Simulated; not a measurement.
We consider diamond, described by r²SCAN+rVV10 (PAW).

Settings: plane-wave cutoff 600 eV, 16×16×16 k mesh, scalar-relativistic PAW data made under PBE.

Computed at the level's own relaxed cell.

```
CELL_PARAMETERS angstrom
      0.00000     1.77882     1.77882
      1.77882     0.00000     1.77882
      1.77882     1.77882     0.00000
ATOMIC_POSITIONS crystal
  C  0.50000 0.50000 0.50000
  C  0.75000 0.75000 0.75000
```

### Question
Give the elastic tensor (Voigt notation, GPa, ions relaxed, in the Cartesian axes of the cell as printed).

### Answer

```
 1114.5   123.6   123.6     0.0     0.0     0.0
  123.6  1114.5   123.6     0.0     0.0     0.0
  123.6   123.6  1114.5     0.0     0.0     0.0
    0.0     0.0     0.0   589.7     0.0     0.0
    0.0     0.0     0.0     0.0   589.7     0.0
    0.0     0.0     0.0     0.0     0.0   589.7
```

Measured, for comparison: elastic constant C11 1081 GPa, elastic constant C12 125 GPa, elastic constant C44 579 GPa (low temperature, zero-point motion not removed; as tabulated in Tanner et al. (2021), arXiv:2110.11888). Computed (rounded) less measured: elastic constant C11 +3 %, elastic constant C12 slightly lower, elastic constant C44 +2 %.

Computed values are for the static lattice.
